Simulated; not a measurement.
# SiCP (doublet): PBE, r2SCAN, PBE0, B3LYP, wB97M-V, B2PLYP, RPA-PBE over vertical spin and charge gaps, cc-pVTZ

How well do these functionals follow the top wave-function level for SiCP (doublet) over vertical spin and charge gaps?

Computed with an electronic-structure code, Gaussian basis. Level: cc-pVTZ, all electrons in the functionals, frozen cores in the correlation of double hybrids and RPA.

Plan: PBE, r2SCAN, PBE0, B3LYP, wB97M-V, B2PLYP, RPA-PBE, at charge 0, doublet; charge 0, quartet; charge 1, singlet; charge 1, triplet.

5 further runs of the same task are left out: 5 set aside as unsound or not needed.

## Step 1: The system

The geometry is a PBE0/def2-TZVP stationary point (not a proven minimum).

3 atoms, charge 0, spin multiplicity 2.

Atoms are counted from 1 here; the program's logs count them from 0.

Bond lengths: P1–C2 1.580 Å, C2–Si3 1.754 Å. Angles: P1–C2–Si3 180.0°.

No dispersion term is added; wB97M-V holds VV10 nonlocal correlation. B3LYP takes the VWN-RPA correlation.

The geometry shown and the zero of energy belong to the point charge 0, doublet. The yardstick, UCCSD(T), and other wave-function levels (R restricted, U unrestricted, valence and pair active spaces) come from earlier runs.

## Step 2: PBE, charge 0, doublet

File in.yaml:

```yaml
crystal:
  periodic: [false, false, false]
  atoms:
    - {symbol: P, position_ang: [0.000000, 0.000000, -1.637933]}
    - {symbol: C, position_ang: [0.000000, 0.000000, -0.058233]}
    - {symbol: Si, position_ang: [0.000000, 0.000000, 1.696167]}
basis:
  gaussian: {orbitals: cc-pVTZ}
magnetization: {spin_polarized: true, initial_magnetization: 1}
hamiltonian: {xc: {name: PBE}}
output: {orbitals: {seedname: orbitals}}
```

Command:

```console
$ dft run in.yaml --threads 2 --pin off --events-out ev --progress --plain --max-ram 24576MiB --backend cuda --devices 0, --max-vram 18GiB
```

Log, cut to the lines that bear on the results:

```text
Functional definition: PBE
  name "PBE"
  cite "Perdew, Burke & Ernzerhof, Phys. Rev. Lett. 77, 3865 (1996) doi:10.1103/PhysRevLett.77.3865"
  parent pbe
[...]
704 factors; their error is unknown
[...]
mean field -18191.43925035 eV, -668.5230618501 hartree, gradient 6.7e-5 eV, S^2 0.760790; 4 other end points of the search recorded, 0 dependent functions left out
reference -18191.43927680 eV, -668.5230628222 hartree; 18, 17 occupied and 80, 81 virtual orbitals, 704 factors
Total energy: -18191.43927680 eV, -668.5230628222 hartree
```

Run time: 2.6 s. Hardware: 1 × H100 (card shared with other runs) with 2 threads of AMD EPYC 7R13, shared host; peak host memory 0.75 GiB.

From the report: ⟨S²⟩ of the determinant 0.761 (pure doublet: 0.75).

## Step 3: PBE, charge 0, quartet

in.yaml: that of step 2 with these lines changed.

```diff
@@ -8,3 +8,3 @@
   gaussian: {orbitals: cc-pVTZ}
-magnetization: {spin_polarized: true, initial_magnetization: 1}
+magnetization: {spin_polarized: true, initial_magnetization: 3}
 hamiltonian: {xc: {name: PBE}}
```

Same command.

Log, cut to the lines that bear on the results:

```text
Functional definition: PBE
  name "PBE"
  cite "Perdew, Burke & Ernzerhof, Phys. Rev. Lett. 77, 3865 (1996) doi:10.1103/PhysRevLett.77.3865"
  parent pbe
[...]
704 factors; their error is unknown
[...]
mean field -18189.43912526 eV, -668.4495586085 hartree, gradient 2.9e-5 eV, S^2 3.778384; 4 other end points of the search recorded, 0 dependent functions left out
reference -18189.43915366 eV, -668.4495596522 hartree; 19, 16 occupied and 79, 82 virtual orbitals, 704 factors
Total energy: -18189.43915366 eV, -668.4495596522 hartree
```

It took 9 s on 1 × H100 (card shared with other runs) with 2 threads of AMD EPYC 7R13, shared host; peak host memory 0.75 GiB.

From the report: ⟨S²⟩ of the determinant 3.778 (pure quartet: 3.75).

From charge 0, doublet: +46.1 kcal/mol.

## Step 4: PBE, charge 1, singlet

in.yaml: that of step 3 with these lines changed.

```diff
@@ -8,3 +8,4 @@
   gaussian: {orbitals: cc-pVTZ}
-magnetization: {spin_polarized: true, initial_magnetization: 3}
+total_charge: 1
+magnetization: {spin_polarized: true, initial_magnetization: 0}
 hamiltonian: {xc: {name: PBE}}
```

Command:

```console
$ dft run in.yaml --threads 1 --pin off --events-out ev --progress --plain --max-ram 4096MiB --backend cpu
```

Log, cut to the lines that bear on the results:

```text
Functional definition: PBE
  name "PBE"
  cite "Perdew, Burke & Ernzerhof, Phys. Rev. Lett. 77, 3865 (1996) doi:10.1103/PhysRevLett.77.3865"
  parent pbe
[...]
704 factors; their error is unknown
[...]
mean field -18184.01933846 eV, -668.2503851173 hartree, gradient 5.9e-6 eV, S^2 0.000000; 0 other end points of the search recorded, 0 dependent functions left out
reference -18184.01936961 eV, -668.2503862621 hartree; 17, 17 occupied and 81, 81 virtual orbitals, 704 factors
Total energy: -18184.01936961 eV, -668.2503862621 hartree
```

Run time: 1.8 s. Hardware: 1 thread of AMD EPYC 7R13, shared host.

From the report: ⟨S²⟩ of the determinant 0.000 (pure singlet: 0.00).

From charge 0, doublet: +171.1 kcal/mol.

## Step 5: PBE, charge 1, triplet

in.yaml: that of step 4 with these lines changed.

```diff
@@ -9,3 +9,3 @@
 total_charge: 1
-magnetization: {spin_polarized: true, initial_magnetization: 0}
+magnetization: {spin_polarized: true, initial_magnetization: 2}
 hamiltonian: {xc: {name: PBE}}
```

Command:

```console
$ dft run in.yaml --threads 2 --pin off --events-out ev --progress --plain --max-ram 24576MiB --backend cuda --devices 0, --max-vram 18GiB
```

Log, cut to the lines that bear on the results:

```text
Functional definition: PBE
  name "PBE"
  cite "Perdew, Burke & Ernzerhof, Phys. Rev. Lett. 77, 3865 (1996) doi:10.1103/PhysRevLett.77.3865"
  parent pbe
[...]
704 factors; their error is unknown
[...]
mean field -18181.60939896 eV, -668.1618214743 hartree, gradient 7.2e-6 eV, S^2 2.016101; 11 other end points of the search recorded, 0 dependent functions left out
reference -18181.60943089 eV, -668.1618226479 hartree; 18, 16 occupied and 80, 82 virtual orbitals, 704 factors
Total energy: -18181.60943089 eV, -668.1618226479 hartree
```

Run time: 8 s. Hardware: 1 × H100 (card shared with other runs) with 2 threads of AMD EPYC 7R13, shared host; peak host memory 0.75 GiB.

From the report: ⟨S²⟩ of the determinant 2.016 (pure triplet: 2.00).

From charge 0, doublet: +226.7 kcal/mol.

## Step 6: r2SCAN, charge 0, doublet

File in.yaml:

```yaml
crystal:
  periodic: [false, false, false]
  atoms:
    - {symbol: P, position_ang: [0.000000, 0.000000, -1.637933]}
    - {symbol: C, position_ang: [0.000000, 0.000000, -0.058233]}
    - {symbol: Si, position_ang: [0.000000, 0.000000, 1.696167]}
basis:
  gaussian: {orbitals: cc-pVTZ}
magnetization: {spin_polarized: true, initial_magnetization: 1}
hamiltonian: {xc: {name: r2SCAN}}
output: {forces: true}
```

Launched as before.

Log:

```text
Functional definition: r2SCAN
  name "r2SCAN"
  cite "Furness, Kaplan, Ning, Perdew & Sun, J. Phys. Chem. Lett. 11, 8208 (2020) doi:10.1021/acs.jpclett.0c02405"
  cite "Furness, Kaplan, Ning, Perdew & Sun, J. Phys. Chem. Lett. 11, 9248 (2020) doi:10.1021/acs.jpclett.0c03077"
  parent r2scan
  parameter k0 = 0.174
  parameter k1 = 0.065
  parameter a1 = 4.9479
  exchange = r2scan_x(k0 = k0, k1 = k1, a1 = a1)
  correlation = r2scan_c
704 factors; their error is unknown
mean field evaluation 1: about -18186.7976 eV, gradient 4.9e1 eV
mean field evaluation 2: about -18116.9582 eV, gradient 8.7e1 eV
mean field evaluation 4: about -18194.6183 eV, gradient 2.2e1 eV
mean field evaluation 8: about -18198.8895 eV, gradient 8.0e-2 eV
mean field evaluation 16: about -18198.8578 eV, gradient 1.4e-3 eV
mean field evaluation 32: about -18197.6701 eV, gradient 5.2e0 eV
mean field -18198.85776200 eV, -668.7956871246 hartree, gradient 3.1e-5 eV, S^2 0.777216; 4 other end points of the search recorded, 0 dependent functions left out
the calculation of the forces begins
reference -18198.85777185 eV, -668.7956874866 hartree; 18, 17 occupied and 80, 81 virtual orbitals, 704 factors
Total energy: -18198.85777185 eV, -668.7956874866 hartree
Atom 0 at     0.000000     0.000000    -1.637933 Å, force     0.000000     0.000000    -0.556561 eV/Å
Atom 1 at     0.000000     0.000000    -0.058233 Å, force    -0.000000    -0.000000     0.338667 eV/Å
Atom 2 at     0.000000     0.000000     1.696167 Å, force     0.000000     0.000000     0.217894 eV/Å
Dipole moment:    -0.000000     0.000000     0.009477 e Å
```

Run time: 4.3 s. Hardware: 1 × H100 (card shared with other runs) with 2 threads of AMD EPYC 7R13, shared host; peak host memory 0.77 GiB.

From the report: ⟨S²⟩ of the determinant 0.777 (pure doublet: 0.75).

## Step 7: r2SCAN, charge 0, quartet

in.yaml: that of step 6 with these lines changed.

```diff
@@ -8,3 +8,3 @@
   gaussian: {orbitals: cc-pVTZ}
-magnetization: {spin_polarized: true, initial_magnetization: 1}
+magnetization: {spin_polarized: true, initial_magnetization: 3}
 hamiltonian: {xc: {name: r2SCAN}}
```

Launched as before.

Log:

```text
Functional definition: r2SCAN
  name "r2SCAN"
  cite "Furness, Kaplan, Ning, Perdew & Sun, J. Phys. Chem. Lett. 11, 8208 (2020) doi:10.1021/acs.jpclett.0c02405"
  cite "Furness, Kaplan, Ning, Perdew & Sun, J. Phys. Chem. Lett. 11, 9248 (2020) doi:10.1021/acs.jpclett.0c03077"
  parent r2scan
  parameter k0 = 0.174
  parameter k1 = 0.065
  parameter a1 = 4.9479
  exchange = r2scan_x(k0 = k0, k1 = k1, a1 = a1)
  correlation = r2scan_c
704 factors; their error is unknown
mean field evaluation 1: about -18181.9528 eV, gradient 5.1e1 eV
mean field evaluation 2: about -18084.0568 eV, gradient 1.0e2 eV
mean field evaluation 4: about -18169.5773 eV, gradient 5.2e1 eV
mean field evaluation 8: about -18197.0577 eV, gradient 3.5e-1 eV
mean field evaluation 16: about -18197.0299 eV, gradient 6.5e-4 eV
mean field evaluation 32: about -18196.4960 eV, gradient 1.1e0 eV
mean field -18197.02985880 eV, -668.7285129211 hartree, gradient 5.1e-5 eV, S^2 3.818559; 3 other end points of the search recorded, 0 dependent functions left out
the calculation of the forces begins
reference -18197.02986928 eV, -668.7285133061 hartree; 19, 16 occupied and 79, 82 virtual orbitals, 704 factors
Total energy: -18197.02986928 eV, -668.7285133061 hartree
Atom 0 at     0.000000     0.000000    -1.637933 Å, force    -0.000000     0.000000    -0.643683 eV/Å
Atom 1 at     0.000000     0.000000    -0.058233 Å, force     0.000000    -0.000000     1.261548 eV/Å
Atom 2 at     0.000000     0.000000     1.696167 Å, force    -0.000000     0.000000    -0.617865 eV/Å
Dipole moment:    -0.000000     0.000000     0.322829 e Å
```

Wall time 12 s (1 × H100 (card shared with other runs) with 2 threads of AMD EPYC 7R13, shared host); peak host memory 0.78 GiB.

From the report: ⟨S²⟩ of the determinant 3.819 (pure quartet: 3.75).

From charge 0, doublet: +42.2 kcal/mol.

## Step 8: r2SCAN, charge 1, singlet

in.yaml: that of step 7 with these lines changed.

```diff
@@ -8,3 +8,4 @@
   gaussian: {orbitals: cc-pVTZ}
-magnetization: {spin_polarized: true, initial_magnetization: 3}
+total_charge: 1
+magnetization: {spin_polarized: true, initial_magnetization: 0}
 hamiltonian: {xc: {name: r2SCAN}}
```

Command:

```console
$ dft run in.yaml --threads 1 --pin off --events-out ev --progress --plain --max-ram 4096MiB --backend cpu
```

Log, cut to the lines that bear on the results:

```text
Functional definition: r2SCAN
  name "r2SCAN"
  cite "Furness, Kaplan, Ning, Perdew & Sun, J. Phys. Chem. Lett. 11, 8208 (2020) doi:10.1021/acs.jpclett.0c02405"
  cite "Furness, Kaplan, Ning, Perdew & Sun, J. Phys. Chem. Lett. 11, 9248 (2020) doi:10.1021/acs.jpclett.0c03077"
  parent r2scan
[...]
704 factors; their error is unknown
[...]
reference -18191.27162396 eV, -668.5169016937 hartree; 17, 17 occupied and 81, 81 virtual orbitals, 704 factors
Total energy: -18191.27162396 eV, -668.5169016937 hartree
Atom 0 at     0.000000     0.000000    -1.637933 Å, force    -0.000000    -0.000000     0.499495 eV/Å
Atom 1 at     0.000000     0.000000    -0.058233 Å, force     0.000000    -0.000000    -0.998841 eV/Å
Atom 2 at     0.000000     0.000000     1.696167 Å, force    -0.000000     0.000000     0.499346 eV/Å
Dipole moment:    -0.000000     0.000000     0.277629 e Å
```

Run time: 5.5 s. Hardware: 1 thread of AMD EPYC 7R13, shared host.

From the report: ⟨S²⟩ of the determinant 0.000 (pure singlet: 0.00).

From charge 0, doublet: +174.9 kcal/mol.

## Step 9: r2SCAN, charge 1, triplet

in.yaml: that of step 8 with these lines changed.

```diff
@@ -9,4 +9,3 @@
 total_charge: 1
-magnetization: {spin_polarized: true, initial_magnetization: 0}
+magnetization: {spin_polarized: true, initial_magnetization: 2}
 hamiltonian: {xc: {name: r2SCAN}}
-output: {forces: true}
```

Command:

```console
$ dft run in.yaml --threads 2 --pin off --events-out ev --progress --plain --max-ram 24576MiB --backend cuda --devices 0, --max-vram 18GiB
```

Log, cut to the lines that bear on the results:

```text
Functional definition: r2SCAN
  name "r2SCAN"
  cite "Furness, Kaplan, Ning, Perdew & Sun, J. Phys. Chem. Lett. 11, 8208 (2020) doi:10.1021/acs.jpclett.0c02405"
  cite "Furness, Kaplan, Ning, Perdew & Sun, J. Phys. Chem. Lett. 11, 9248 (2020) doi:10.1021/acs.jpclett.0c03077"
  parent r2scan
[...]
704 factors; their error is unknown
[...]
mean field -18188.99875363 eV, -668.4333752498 hartree, gradient 5.2e-6 eV, S^2 2.034577; 14 other end points of the search recorded, 0 dependent functions left out
reference -18188.99876491 eV, -668.4333756644 hartree; 18, 16 occupied and 80, 82 virtual orbitals, 704 factors
Total energy: -18188.99876491 eV, -668.4333756644 hartree
```

Run time: 14 s. Hardware: 1 × H100 (card shared with other runs) with 2 threads of AMD EPYC 7R13, shared host; peak host memory 0.77 GiB.

From the report: ⟨S²⟩ of the determinant 2.035 (pure triplet: 2.00).

From charge 0, doublet: +227.4 kcal/mol.

## Step 10: PBE0, charge 0, doublet

in.yaml: that of step 9 with these lines changed.

```diff
@@ -8,4 +8,4 @@
   gaussian: {orbitals: cc-pVTZ}
-total_charge: 1
-magnetization: {spin_polarized: true, initial_magnetization: 2}
-hamiltonian: {xc: {name: r2SCAN}}
+magnetization: {spin_polarized: true, initial_magnetization: 1}
+hamiltonian: {xc: {name: PBE0}}
+output: {forces: true, orbitals: {seedname: orbitals}}
```

Launched as before.

Log, cut to the lines that bear on the results:

```text
Functional definition: PBE0
  name "PBE0"
  cite "Adamo & Barone, J. Chem. Phys. 110, 6158 (1999) doi:10.1063/1.478522"
  cite "Perdew, Burke & Ernzerhof, Phys. Rev. Lett. 77, 3865 (1996) doi:10.1103/PhysRevLett.77.3865"
  parent pbe
[...]
741 factors; their error is unknown
[...]
mean field -18192.72670702 eV, -668.5703750098 hartree, gradient 6.5e-5 eV, S^2 0.779347; 6 other end points of the search recorded, 0 dependent functions left out
[...]
reference -18192.72672695 eV, -668.5703757425 hartree; 18, 17 occupied and 80, 81 virtual orbitals, 741 factors
Total energy: -18192.72672695 eV, -668.5703757425 hartree
Atom 0 at     0.000000     0.000000    -1.637933 Å, force    -0.000000    -0.000000    -0.231806 eV/Å
Atom 1 at     0.000000     0.000000    -0.058233 Å, force     0.000000     0.000000     0.082437 eV/Å
Atom 2 at     0.000000     0.000000     1.696167 Å, force    -0.000000    -0.000000     0.149369 eV/Å
Dipole moment:    -0.000000     0.000000     0.018556 e Å
```

Run time: 4.2 s. Hardware: 1 × H100 (card shared with other runs) with 2 threads of AMD EPYC 7R13, shared host; peak host memory 0.76 GiB.

From the report: ⟨S²⟩ of the determinant 0.779 (pure doublet: 0.75).

The fields below are evaluated on a grid from the run's orbitals.

Frontier orbitals at PBE0/cc-pVTZ (alpha spin), with the share of their density that lies nearest to each atom:

| orbital | energy (eV) | lies on |
| --- | --- | --- |
| HOMO-1 | -8.25 | Si3 61 %; C2 24 %; P1 15 % |
| HOMO | -5.48 | Si3 54 %; P1 35 %; C2 11 % |
| LUMO | -3.64 | Si3 52 %; P1 36 %; C2 12 % |

ELF in a plane through or near 3 of the atoms.

Ten even steps from ' ' (0.00) to '@' (0.98):
```
                                    ........            
          ....::::..              ..--==++==--::        
        ..--==++==--::..      ....--++######**++::      
      ::==**######++--::......::--==**%%@@@@%%%%**..    
      --++##%%%%%%**==--::::::----++##@@@@@@@@%%##::    
    ..++##%%@@@@%%##**++======++++**##@@@@@@@@@@%%==..  
    ::**%%@@@@@@@@####********##******%%@@@@@@@@@@**::  
    --##@@@@@@%%==--**%%%%####%%%%++....==@@@@@@@@##==  
    --%%@@@@%%--::::==%%%%--++@@%%--::++::++@@@@@@%%++..
  ..==%%@@@@**--##**--##**::--%%%%::++##++==@@@@@@%%++..
  ..==%%@@@@**--##**--##**----%%%%::****++==@@@@@@%%++..
  ..--%%@@@@%%--==--==%%%%::++@@%%::--**::++@@@@@@%%++..
    --##@@@@@@##==--**%%%%####%%%%++::::==%%@@@@@@##==  
    ::**%%@@@@@@@@##**********##******##@@@@@@@@@@**::  
    ..++##%%@@@@%%##**++======++++**##@@@@@@@@@@%%==..  
      --++##%%%%%%**==--::::::----++##@@@@@@@@%%##::    
      ::==**######++--::......::--==**%%@@@@%%##++..    
        ..--==++==--::..      ....--++######**++::      
          ....::::..              ..--==++==--..        
                                    ........            
```
The map spans 8.6 Å across and 5.2 Å up, centred on the molecule. Atoms in the plane (x, y in Å): P1 (-1.6, 0.0), C2 (-0.1, 0.0), Si3 (1.7, 0.0).

On the surface of density 0.002 e/bohr³ the electrostatic potential runs from -0.49 V near C2 to 1.69 V near Si3.

The spin density lies nearest to Si3 48 %; P1 37 %; C2 15 % (beta excess).

## Step 11: PBE0, charge 0, quartet

in.yaml: that of step 10 with these lines changed.

```diff
@@ -8,3 +8,3 @@
   gaussian: {orbitals: cc-pVTZ}
-magnetization: {spin_polarized: true, initial_magnetization: 1}
+magnetization: {spin_polarized: true, initial_magnetization: 3}
 hamiltonian: {xc: {name: PBE0}}
```

Same command.

Log, cut to the lines that bear on the results:

```text
Functional definition: PBE0
  name "PBE0"
  cite "Adamo & Barone, J. Chem. Phys. 110, 6158 (1999) doi:10.1063/1.478522"
  cite "Perdew, Burke & Ernzerhof, Phys. Rev. Lett. 77, 3865 (1996) doi:10.1103/PhysRevLett.77.3865"
  parent pbe
[...]
741 factors; their error is unknown
[...]
mean field -18190.68624118 eV, -668.4953892733 hartree, gradient 2.5e-5 eV, S^2 3.827867; 1 other end points of the search recorded, 0 dependent functions left out
[...]
reference -18190.68626271 eV, -668.4953900646 hartree; 19, 16 occupied and 79, 82 virtual orbitals, 741 factors
Total energy: -18190.68626271 eV, -668.4953900646 hartree
Atom 0 at     0.000000     0.000000    -1.637933 Å, force    -0.000000    -0.000000    -0.397871 eV/Å
Atom 1 at     0.000000     0.000000    -0.058233 Å, force     0.000000     0.000000     1.058997 eV/Å
Atom 2 at     0.000000     0.000000     1.696167 Å, force    -0.000000    -0.000000    -0.661127 eV/Å
Dipole moment:    -0.000000     0.000000     0.303117 e Å
```

Wall time 8.5 s (1 × H100 (card shared with other runs) with 2 threads of AMD EPYC 7R13, shared host); peak host memory 0.78 GiB.

From the report: ⟨S²⟩ of the determinant 3.828 (pure quartet: 3.75).

From charge 0, doublet: +47.1 kcal/mol.

Orbitals, density, ELF and potential are computed afterwards from the orbital file.

Frontier orbitals at PBE0/cc-pVTZ (alpha spin), with the share of their density that lies nearest to each atom:

| orbital | energy (eV) | lies on |
| --- | --- | --- |
| HOMO-1 | -5.92 | Si3 61 %; P1 32 %; C2 7 % |
| HOMO | -5.92 | Si3 61 %; P1 32 %; C2 7 % |
| LUMO | -1.29 | C2 40 %; P1 34 %; Si3 26 % |

ELF in a plane through or near 3 of the atoms.

Values, 10 rows by 14 columns:
```
0.00 0.00 0.00 0.02 0.03 0.02 0.01 0.01 0.02 0.07 0.10 0.04 0.00 0.00
0.00 0.00 0.10 0.31 0.36 0.20 0.10 0.07 0.12 0.36 0.52 0.35 0.08 0.00
0.00 0.02 0.40 0.68 0.69 0.44 0.32 0.24 0.30 0.61 0.77 0.62 0.22 0.01
0.00 0.14 0.76 0.90 0.85 0.66 0.72 0.65 0.64 0.60 0.79 0.75 0.36 0.02
0.01 0.28 0.88 0.79 0.28 0.38 0.79 0.52 0.78 0.28 0.19 0.60 0.36 0.02
0.01 0.32 0.89 0.65 0.70 0.32 0.60 0.28 0.76 0.60 0.54 0.49 0.35 0.02
0.01 0.22 0.84 0.91 0.39 0.59 0.81 0.73 0.75 0.21 0.34 0.71 0.37 0.02
0.00 0.07 0.62 0.83 0.82 0.58 0.53 0.45 0.46 0.67 0.84 0.72 0.31 0.01
0.00 0.01 0.29 0.57 0.59 0.36 0.23 0.16 0.23 0.54 0.71 0.54 0.18 0.01
0.00 0.00 0.02 0.10 0.14 0.07 0.03 0.02 0.06 0.18 0.28 0.15 0.03 0.00
```
The map spans 8.6 Å across and 5.2 Å up, centred on the molecule. Atoms in the plane (x, y in Å): P1 (-1.6, 0.0), C2 (-0.1, 0.0), Si3 (1.7, 0.0).

On the surface of density 0.002 e/bohr³ the electrostatic potential runs from -0.53 V near C2 to 1.83 V near Si3.

The spin density lies nearest to Si3 62 %; P1 25 %; C2 12 % (both signs).

## Step 12: PBE0, charge 1, singlet

in.yaml: that of step 11 with these lines changed.

```diff
@@ -8,3 +8,4 @@
   gaussian: {orbitals: cc-pVTZ}
-magnetization: {spin_polarized: true, initial_magnetization: 3}
+total_charge: 1
+magnetization: {spin_polarized: true, initial_magnetization: 0}
 hamiltonian: {xc: {name: PBE0}}
```

Command:

```console
$ dft run in.yaml --threads 1 --pin off --events-out ev --progress --plain --max-ram 4096MiB --backend cpu
```

Log, cut to the lines that bear on the results:

```text
Functional definition: PBE0
  name "PBE0"
  cite "Adamo & Barone, J. Chem. Phys. 110, 6158 (1999) doi:10.1063/1.478522"
  cite "Perdew, Burke & Ernzerhof, Phys. Rev. Lett. 77, 3865 (1996) doi:10.1103/PhysRevLett.77.3865"
  parent pbe
[...]
741 factors; their error is unknown
[...]
mean field -18185.24088700 eV, -668.2952761981 hartree, gradient 3.8e-5 eV, S^2 0.000000; 2 other end points of the search recorded, 0 dependent functions left out
[...]
reference -18185.24091053 eV, -668.2952770631 hartree; 17, 17 occupied and 81, 81 virtual orbitals, 741 factors
Total energy: -18185.24091053 eV, -668.2952770631 hartree
Atom 0 at     0.000000     0.000000    -1.637933 Å, force    -0.000000    -0.000000     0.965368 eV/Å
Atom 1 at     0.000000     0.000000    -0.058233 Å, force     0.000000     0.000000    -1.381005 eV/Å
Atom 2 at     0.000000     0.000000     1.696167 Å, force    -0.000000    -0.000000     0.415637 eV/Å
Dipole moment:    -0.000000     0.000000     0.298160 e Å
```

It took 2.9 s on 1 thread of AMD EPYC 7R13, shared host.

From the report: ⟨S²⟩ of the determinant 0.000 (pure singlet: 0.00).

From charge 0, doublet: +172.6 kcal/mol.

[end of part 1 of 3]
